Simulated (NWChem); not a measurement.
# B3LYP/aug-cc-pVDZ run of C2H3F (SMILES C=CF)

We compute the energy of C2H3F. 

Program for the calculation: NWChem 7.3.0.

19 further runs of the same task are left out: 19 set aside as unsound or not needed.

### 1 The structure to begin with

C2H3F has 6 atoms, charge 0, and is taken as a singlet. SMILES: `C=CF`. Geometry: relaxed at PBE0-D4/def2-TZVP.

Bond lengths: C1–C2 1.316 Å, C2–F3 1.336 Å, C1–H4 1.082 Å, C1–H5 1.081 Å, C2–H6 1.084 Å. Angles: C1–C2–F3 122.3°, C1–C2–H6 125.7°, F3–C2–H6 112.0°, C2–C1–H4 121.6°, C2–C1–H5 119.2°, H4–C1–H5 119.2°.

### 2 The energy at B3LYP/aug-cc-pVDZ

Input file nw.nw:

```
start nw
title "C2H3F"
memory 2200 mb

geometry noautosym nocenter noautoz
  C    -0.536200    0.076400   -0.442800
  C     0.490000   -0.016300    0.376600
  F     0.966200   -1.192400    0.795500
  H    -1.043900   -0.803300   -0.816600
  H    -0.880200    1.054100   -0.749700
  H     1.046100    0.817400    0.790700
end

basis spherical bse
  * library aug-cc-pVDZ
end

dft
  xc b3lyp
  grid fine
  convergence energy 0.001
  maxiter 100
  mulliken
  noprint "final vectors analysis"
end

task dft energy
```

Run with:

```bash
$ nwchem nw.nw > nw.out
```

What values should one expect? Wanted: total energy; dipole moment.

**Answer.** As computed:

At B3LYP/aug-cc-pVDZ:

| quantity | value |
| --- | --- |
| total energy | -177.84921 Eh |
| dipole moment | 1.36 D |

Mulliken charges run from -0.47 on H4 to +1.08 on C2; in a basis this large or diffuse they mean little. The measured dipole moment is 1.43 D (NIST CCCBDB); the computed value is 0.07 D (5 %) too low.

**Sources of the measured values.**

NIST CCCBDB quotes, for the gas: dipole moment 1.43 D.

Timing: the NWChem run behind this (6 atoms in its input) needed 11 s on one thread of Intel Xeon Platinum 8581C (Emerald Rapids). The host was shared, so the time is rough.
